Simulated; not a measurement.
Lattice thermal conductivity (direction average) of PbS in the rock salt structure from a three-phonon Boltzmann calculation with natural isotopes, as the sum of the modes' populations and the coherences between them, DFT at the r2SCAN level; third-order constants from a 54-atom supercell out to 6.3 Å, harmonic mesh 6×6×6, k mesh 6×6×6, scattering mesh 15×15×15. Spin-orbit coupling is not included.

```json
[
 {"T (K)": "200", "κ (W/m/K)": "?"},
 {"T (K)": "250", "κ (W/m/K)": "2.10"},
 {"T (K)": "300", "κ (W/m/K)": "1.80"},
 {"T (K)": "400", "κ (W/m/K)": "1.42"},
 {"T (K)": "500", "κ (W/m/K)": "1.19"},
 {"T (K)": "600", "κ (W/m/K)": "1.03"},
 {"T (K)": "800", "κ (W/m/K)": "0.840"},
 {"T (K)": "1000", "κ (W/m/K)": "0.723"}
]
```

### Question
Fit a power law y = A x^b to κ (y) against T (x) over the rows shown, predict the withheld row, and say how far to trust it.

### Answer
With u = ln x and v = ln y, the means are 6.203 and 0.1979, Σ(u−ū)(v−v̄) = -1.178 and Σ(u−ū)² = 1.525, so the slope is -0.773 and the intercept 4.990. The largest residual of the fit is 0.037. At x = 200 it predicts 2.45; the computed value is 2.53, so the extrapolation misses by -0.08 (-3.1 %). The form of the fit is imposed, not derived, and one withheld row is a single test of it.

Computed at 300 K against measurement: lattice thermal conductivity 1.8 computed, 2.9 measured W/(m K) (-38 %; Cormac Toher, Corey Oses, Jose J. Plata et al., Physical Review Materials (2017), arXiv:1611.05714).  

Four-phonon, boundary and defect scattering are left out; adding them would lower the computed value.

Whether this phase is the stable one at each condition was not tested.
